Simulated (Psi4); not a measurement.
**C3H8 (propane) at PBE/def2-SVP**

Aim: the vertical ionisation energy of C3H8 (propane) at PBE/def2-SVP, from 2 runs. 

The results are computed with Psi4 1.11.

1 further run of the same task is left out (set aside as unsound or not needed).

**The experiment to reproduce.**

NIST CCCBDB quotes, for the gas: dipole moment 0.08 D.

The results are compared with them further down.

**1. The system as given**

C3H8: 11 atoms, total charge 0, spin state singlet. As SMILES, `CCC`. The shape is that of a PBE0-D4/def2-TZVP optimisation.

Bond lengths: C1–C2 1.519 Å, C2–C3 1.519 Å, C1–H4 1.094 Å, C1–H5 1.094 Å, C1–H6 1.093 Å, C2–H7 1.095 Å, C2–H8 1.095 Å, C3–H9 1.093 Å, C3–H10 1.094 Å, C3–H11 1.094 Å. Some angles: C1–C2–C3 112.7°, C1–C2–H7 109.5°, C1–C2–H8 109.5°, C3–C2–H7 109.5°, C3–C2–H8 109.5°, C2–C1–H4 111.1°, C2–C1–H5 111.1°, C2–C1–H6 111.7°, C2–C3–H9 111.7°, C2–C3–H10 111.0°.

**2. The energy at PBE/def2-SVP**

c3h8.py

```python
import psi4

psi4.set_memory(1600000000)
psi4.set_num_threads(1)
psi4.core.set_output_file('psi4.out', False)

molecule = psi4.geometry("""
0 1
C
C 1 1.519314
C 2 1.519344 1 112.6986
H 1 1.093802 2 111.05526 3 59.74967
H 1 1.093878 4 107.40934 2 121.6069
H 1 1.092538 4 107.72339 5 115.78992
H 2 1.095282 1 109.48846 6 -57.86568
H 2 1.095259 7 105.98003 3 117.98955
H 3 1.092581 2 111.69513 8 -57.87864
H 3 1.093865 9 107.72405 2 122.20698
H 3 1.093899 9 107.7232 10 115.58275
symmetry c1
no_reorient
no_com
""")

psi4.set_options({
    'basis': 'def2-SVP',
    'puream': True,
    'e_convergence': 1e-09,
    'd_convergence': 1e-08,
    'scf_type': 'pk',
    'dft_radial_points': 99,
    'dft_spherical_points': 590,
})

E, wfn = psi4.energy('pbe', molecule=molecule, return_wfn=True)
psi4.oeprop(wfn, 'LOWDIN_CHARGES', 'MULLIKEN_CHARGES', 'QUADRUPOLE', title='PBE')
print('E =', round(E, 9))
```

Run with:

```console
$ python c3h8.py
```

psi4.out (excerpt; [...] marks lines left out):

```text
[...]
  Running in c1 symmetry.
[...]
  Nuclear repulsion =   82.789004575568370
[...]
  Multiplicity = 1
[...]
  Nalpha       = 13
  Nbeta        = 13
[...]
    Number of basis functions: 82
[...]
   @RKS iter   1:  -118.33630374487031    5.63484e-03   1.18410e-02 DIIS/ADIIS
[...]
   @RKS iter  10:  -118.86879965597365   -1.53477e-12   9.44724e-09 DIIS
[...]
    Orbital Energies [Eh]
    ---------------------
    Doubly Occupied:
       1A     -9.887675     2A     -9.880717     3A     -9.880696
       4A     -0.700966     5A     -0.604850     6A     -0.515280
       7A     -0.405444     8A     -0.387322     9A     -0.351162
      10A     -0.331201    11A     -0.294583    12A     -0.291978
      13A     -0.280089
[...]
  @RKS Final Energy:  -118.86879965597365
   => Energetics <=
    Nuclear Repulsion Energy =             82.7890045755683701
    One-Electron Energy =                -322.0646376648654723
    Two-Electron Energy =                 139.4685430522291085
    DFT Exchange-Correlation Energy =     -19.0617096189056348
    Empirical Dispersion Energy =           0.0000000000000000
    VV10 Nonlocal Energy =                  0.0000000000000000
    Total Energy =                       -118.8687996559736462
[...]
 Multipole Moments:
 ------------------------------------------------------------------------------------
     Multipole            Electronic (a.u.)      Nuclear  (a.u.)        Total (a.u.)
 ------------------------------------------------------------------------------------
 L = 1.  Multiply by 2.5417464519 to convert [e a0] to [Debye]
 Dipole X            :         -0.0001329            0.0001276           -0.0000053
 Dipole Y            :          0.3923758           -0.3728726            0.0195032
 Dipole Z            :          0.2610834           -0.2481490            0.0129344
 Magnitude           :                                                    0.0234025
 L = 2.  Multiply by 1.3450342976 to convert [e a0^2] to [Debye ang]
 Quadrupole XX       :        -32.4648849           16.5656129          -15.8992720
 Quadrupole XY       :         -0.0004056            0.0004547            0.0000491
[...]
  Mulliken Charges: (a.u.)
   Center  Symbol    Alpha    Beta     Spin     Total
       1     C     3.02025  3.02025  0.00000 -0.04049
       2     C     3.03633  3.03633  0.00000 -0.07267
       3     C     3.02028  3.02028  0.00000 -0.04056
       4     H     0.49036  0.49036  0.00000  0.01928
       5     H     0.49036  0.49036  0.00000  0.01928
       6     H     0.48937  0.48937  0.00000  0.02127
       7     H     0.49149  0.49149  0.00000  0.01702
       8     H     0.49149  0.49149  0.00000  0.01702
       9     H     0.48936  0.48936  0.00000  0.02128
      10     H     0.49036  0.49036  0.00000  0.01929
      11     H     0.49036  0.49036  0.00000  0.01929
[...]
```

The script printed:

```text
E = -118.868799656
```

Wall time 18 s (1 thread of Intel Xeon Platinum 8559C (Emerald Rapids), shared host); peak memory 0.99 GiB.

**3. The doublet cation: energy and forces at UPBE/def2-SVP**

job.json

```json
{
 "schema_name": "qcschema_input",
 "schema_version": 1,
 "molecule": {
  "schema_name": "qcschema_molecule",
  "schema_version": 2,
  "symbols": ["C", "C", "C", "H", "H", "H", "H", "H", "H", "H", "H"],
  "geometry": [-1.573197, 1.36872863, -1.24438465, -0.23432604, 0.34978831, 1.08205718, 1.74667386, -1.62781008, 0.44314078, -2.5329889, -0.1462648, -2.27201772, -0.23111351, 2.24688436, -2.54848465, -2.98897981, 2.78772398, -0.74984333, 0.65573497, 1.91259181, 2.10647771, -1.62705419, -0.46241598, 2.37992108, 2.68908028, -2.339103, 2.1369023, 3.19873941, -0.84810908, -0.80445641, 0.89761991, -3.24220311, -0.52950126],
  "molecular_charge": 1,
  "molecular_multiplicity": 2,
  "fix_symmetry": "c1"
 },
 "driver": "gradient",
 "model": {
  "method": "pbe",
  "basis": "def2-SVP"
 },
 "keywords": {
  "reference": "uks",
  "puream": true,
  "e_convergence": 1e-09,
  "d_convergence": 1e-08,
  "scf_type": "pk",
  "dft_radial_points": 99,
  "dft_spherical_points": 590,
  "maxiter": 200,
  "scf_properties": ["QUADRUPOLE", "MAYER_INDICES", "DIPOLE"]
 }
}
```

Run with:

```console
$ psi4 --qcschema job.json -n 1 --memory 1600MB
```

stdout (excerpt; [...] marks lines left out):

```text
[...]
  Running in c1 symmetry.
[...]
  Nuclear repulsion =   82.789000606146487
[...]
  Multiplicity = 2
[...]
  Nalpha       = 13
  Nbeta        = 12
[...]
    Number of basis functions: 82
[...]
   @UKS iter   1:  -118.13282121354462    2.09117e-01   9.48788e-03 DIIS/ADIIS
[...]
   @UKS iter  14:  -118.46361555643350   -2.74269e-12   9.32871e-09 DIIS
[...]
   @S^2 Observed:                7.513131328E-01
[...]
  @UKS Final Energy:  -118.46361555643350
   => Energetics <=
    Nuclear Repulsion Energy =             82.7890006061464874
    One-Electron Energy =                -315.3571502032011722
    Two-Electron Energy =                 132.8163773273149957
    DFT Exchange-Correlation Energy =     -18.7118432866938029
    Empirical Dispersion Energy =           0.0000000000000000
    VV10 Nonlocal Energy =                  0.0000000000000000
    Total Energy =                       -118.4636155564334956
[...]
  -Total Gradient:
     Atom            X                  Y                   Z
    ------   -----------------  -----------------  -----------------
       1        0.002197924695    -0.008734984258    -0.056613181686
       2       -0.021001658436     0.031311117191     0.096862485944
       3        0.020307391328    -0.024921786113    -0.047447497676
       4        0.004477852244     0.014405506661     0.019676919801
       5       -0.011826409786    -0.002491317252     0.021587100575
       6        0.006952046452    -0.006878787686    -0.002066347954
       7       -0.003534363368    -0.021163887506    -0.030681941958
       8        0.017374974427     0.000530663314    -0.033178908825
       9       -0.004753675251     0.003616736442    -0.007976085049
      10       -0.013235680707    -0.001268482198     0.020887478555
      11        0.003041596652     0.015595223489     0.018949984593
[...]
```

It took 36 s on 1 thread of Intel Xeon Platinum 8559C (Emerald Rapids), shared host; peak memory 0.99 GiB.

**4. Results**

At PBE/def2-SVP:

| quantity | value |
| --- | --- |
| singlet C3H8: total energy | -118.86880 Eh |
| singlet C3H8: dipole moment | 0.06 D |
| singlet C3H8: HOMO energy | -7.62 eV |
| singlet C3H8: LUMO energy | 1.10 eV |
| singlet C3H8: HOMO–LUMO gap | 8.72 eV |
| doublet cation: total energy | -118.46362 Eh |
| doublet cation: HOMO energy (highest over α and β) | -14.56 eV |
| doublet cation: LUMO energy (lowest over α and β) | -14.42 eV |
| doublet cation: ⟨S²⟩ | 0.751 |
| doublet cation: largest force on an atom | 5.345 eV/Å |
| vertical ionisation energy (to the doublet cation) | 11.026 eV |

Removing an electron at fixed nuclei costs 11.03 eV (254 kcal/mol). −ε(HOMO) before ionisation, 7.62 eV, is 3.40 eV below this ionisation energy. At PBE/def2-SVP: The measured dipole moment is 0.08 D (NIST CCCBDB); the computed value is 0.02 D (26 %) too low.
